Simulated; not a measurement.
**Question.** BAs (zinc blende, F-43m) is relaxed with plane-wave PAW HSE06. What lattice parameters of the conventional cell result?

**Answer.** a = 4.772 Å.

**Question.** Is it a metal or does it have a gap at this level?

**Answer.** A gap of 1.82 eV, indirect.

Measured, for comparison: gap (eV) 1.82 [indirect, absorption edge; room temperature; sources disagree; as given in Joon Sang Kang, Man Li, Huan Wu et al., Applied Physics Letters (2019), arXiv:1911.11281] against 1.82 (no spin–orbit coupling); a (Å) 4.777 [room temperature; as given in M J Lucero, T M Henderson, G E Scuseria, Journal of Physics Condensed Matter (2012), arXiv:1111.4515] against 4.772. The calculation is for a static lattice.

Symmetry was held in the HSE06 relaxation. The hybrid was solved on a coarse mesh, the path and, where they were found, the r²SCAN edge points; its band edges are the extreme levels among these. Spin–orbit coupling is left out wherever it is not named.

Potentials: the later of the program's two PAW sets.
